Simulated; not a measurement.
We consider cubic ReO₃, described by PBE-D3(BJ) (plane waves, PAW).

Settings: plane-wave cutoff 520 eV, 14×14×14 k mesh, Fermi–Dirac smearing 0.05 eV, no spin polarisation, scalar-relativistic PAW data made under PBE.

The volume scan:

```json
[
 {"V (Å³/atom)": "12.543", "E − E_lowest (meV/atom)": "41.50", "P (GPa)": "17.60"},
 {"V (Å³/atom)": "12.810", "E − E_lowest (meV/atom)": "17.73", "P (GPa)": "11.06"},
 {"V (Å³/atom)": "13.077", "E − E_lowest (meV/atom)": "4.26", "P (GPa)": "5.22"},
 {"V (Å³/atom)": "13.344", "E − E_lowest (meV/atom)": "0.00", "P (GPa)": "-0.01"},
 {"V (Å³/atom)": "13.610", "E − E_lowest (meV/atom)": "3.97", "P (GPa)": "-4.68"},
 {"V (Å³/atom)": "13.877", "E − E_lowest (meV/atom)": "15.30", "P (GPa)": "-8.85"},
 {"V (Å³/atom)": "14.144", "E − E_lowest (meV/atom)": "33.19", "P (GPa)": "-12.57"}
]
```

Problem. Estimate the bulk modulus and its pressure derivative from these points.

Solution. V0 = 13.343 Å³/atom, B0 = 247 GPa, B′ = 4.6 (fit to the energies at full precision).

Measured, for comparison: equilibrium volume per atom 13.18 Å³/atom (12 K, zero-point motion not removed; as tabulated in Božin et al. (2012), arXiv:1206.7116). Computed (rounded) less measured: equilibrium volume per atom +1.2 %.

Spin–orbit coupling is not included.

Static lattice: no zero-point or thermal effects.

Cost on a shared machine: about 40 core-seconds (a rough figure).
